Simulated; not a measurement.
# The cluster W2N2: inputs that go wrong

Aim: try 2 inputs for the cluster W2N2 as typed, read how each ends, and find what has to change.

Method: the settings change from run to run; program: unnamed code, Gaussian basis.

## 1. The molecule

The structure was relaxed beforehand with PBE-D4 in a triple-zeta def2 set. W takes a core potential in def2 sets; no spin-orbit term is included.

4 atoms, charge 0, spin multiplicity 1.

Atoms are counted from 1 here; the program's logs count them from 0.

Bond lengths: W1–W2 2.076 Å, W1–N3 2.045 Å, N3–N4 1.131 Å. Angles: W2–W1–N3 106.7°, W1–N3–N4 175.5°.

## 2. Attempt 1

The input, in.yaml:

```yaml
crystal:
  periodic: [false, false, false]
  atoms:
    - {symbol: W, position_ang: [-1.261103, -0.027173, -0.117672]}
    - {symbol: W, position_ang: [-0.901862, -2.017390, -0.584309]}
    - {symbol: N, position_ang: [0.559717, 0.826137, 0.256032]}
    - {symbol: N, position_ang: [1.603258, 1.218426, 0.445958]}
basis:
  gaussian: {orbitals: def2-mTZVPP}
total_charge: -1
magnetization: {spin_polarized: true, initial_magnetization: 1}
hamiltonian: {xc: {name: HF}}
correlation: {method: mp2, frozen_orbitals: {W: 9}}
scf: {omitted_lower_state_checks: [starts]}
output: {forces: true}
```

Started as:

```sh
$ dft run in.yaml --threads 4 --pin off --events-out ev --progress --plain --max-ram 3916MiB
```

Output:

```text
Functional definition: HF
  name "HF"
  cite "Fock, Z. Phys. 61, 126 (1930) doi:10.1007/BF01340294"
  parent pbe
  exchange = exact_x
  correlation = 0
these checks for a lower state are left out or cut short: starts
Error: "frozen_orbitals" has no count for N
```

Run time: 0.05 s. Hardware: 4 threads of AMD EPYC 7R43, shared host.

What is wrong: Refused before any calculation. Frozen orbitals are typed for one element alone, and the program wants a count for each. It also asks for charge -1 and multiplicity 2, another species or state than the molecule above. Fix: leave frozen_orbitals out, or give every element a count that its core really has, and set charge and spin to those of the species named.

## 3. Attempt 2

The input, in.yaml:

```yaml
crystal:
  periodic: [false, false, false]
  atoms:
    - {symbol: W, position_ang: [-1.330542, -0.156962, -0.172755]}
    - {symbol: W, position_ang: [-0.875392, -2.003435, -0.663949]}
    - {symbol: N, position_ang: [0.481889, 0.899303, 0.187041]}
    - {symbol: N, position_ang: [1.457028, 1.120343, 0.573399]}
basis:
  gaussian: {orbitals: def2-TZVP}
total_charge: 1
magnetization: {spin_polarized: true, initial_magnetization: 1}
hamiltonian: {xc: {name: PBE0}}
scf: {omitted_lower_state_checks: [starts]}
relax: {f_tol: 0.0001, max_steps: 2}
output: {forces: true}
```

The command is unchanged.

Output:

```text
Functional definition: PBE0
  name "PBE0"
  cite "Adamo & Barone, J. Chem. Phys. 110, 6158 (1999) doi:10.1063/1.478522"
  cite "Perdew, Burke & Ernzerhof, Phys. Rev. Lett. 77, 3865 (1996) doi:10.1103/PhysRevLett.77.3865"
  parent pbe
  parameter a = 0.25
  parameter kappa = 0.804
  parameter beta = 0.06672455060314922
  exchange = (1 - a)*pbe_x(kappa = kappa, mu = beta*pi^2/3) + a*exact_x
  correlation = pbe_c(beta = beta)
these checks for a lower state are left out or cut short: starts
1110 factors; their error is unknown
mean field evaluation 1: about -6595.8462 eV, gradient 6.8e1 eV
mean field evaluation 2: about -6054.7403 eV, gradient 2.6e2 eV
mean field evaluation 4: about -6596.8536 eV, gradient 7.2e1 eV
mean field evaluation 8: about -6616.9330 eV, gradient 2.8e0 eV
mean field evaluation 16: about -6616.9857 eV, gradient 3.1e-1 eV
mean field -6617.21585297 eV, -243.1781972865 hartree, gradient 3.9e-5 eV, S^2 1.505207; 0 other end points of the search recorded, 0 dependent functions left out
the calculation of the forces begins
reference -6617.21588322 eV, -243.1781983984 hartree; 21, 20 occupied and 121, 122 virtual orbitals, 1110 factors
relax step   1: F+E_penalty+E_count = -6617.21585297 eV  Δ(F+E_penalty+E_count) = +0.000e0 eV  max|allowed force component| = 7.622e0 eV/Å  Δτ_max = 0.0000 Å  (88 SCF iters, accepted)
these checks for a lower state are left out or cut short: starts, cluster_reference, orbital_swaps, neighbouring_geometries, increment
1110 factors; their error is unknown
mean field evaluation 32: about -6618.0284 eV, gradient 2.1e-3 eV
mean field -6618.02837420 eV, -243.2080568911 hartree, gradient 1.6e-5 eV, S^2 2.957186; 0 other end points of the search recorded, 0 dependent functions left out
the calculation of the forces begins
reference -6618.02840828 eV, -243.2080581435 hartree; 21, 20 occupied and 121, 122 virtual orbitals, 1110 factors
relax step   2: F+E_penalty+E_count = -6618.02837420 eV  Δ(F+E_penalty+E_count) = -8.125e-1 eV  max|allowed force component| = 1.211e0 eV/Å  Δτ_max = 0.1969 Å  (62 SCF iters, accepted)
Error: geometry relaxation did not converge after 2 steps: max|allowed force component| = 1.21e0 eV/Å (threshold 1.0e-4). Raise `relax.max_steps` over both its present limit and 2, loosen `relax.f_tol`, or start from a geometry closer to equilibrium. Where this run's directory can be resumed (`checkpoint.write`), a resume goes on for up to `relax.max_steps` more
```

Wall time 7 s (4 threads of AMD EPYC 7R43, shared host).

Diagnosis: The run did not converge. The relaxation is allowed too few steps for its threshold. The start was also shaken off the relaxed geometry, so there is far to go. It also asks for charge 1 and multiplicity 2, another species or state than the molecule above. Its coordinates are also moved off the relaxed structure (shortest distance 1.07 Å, against 1.13 Å), and have to be restored too. To mend it, raise relax.max_steps, and set charge and spin to those of the species named.

## 4. How the tries ended

| attempt | level | ended | cause | time |
| --- | --- | --- | --- | --- |
| 1 | MP2/def2-mTZVPP | refused | frozen orbitals are typed for one element alone, and the program wants a count for each | 0.05 s |
| 2 | PBE0/def2-TZVP | not converged | the relaxation is allowed too few steps for its threshold | 7 s |

In words: 1 refused, 1 not converged. A refusal costs next to no computing time.
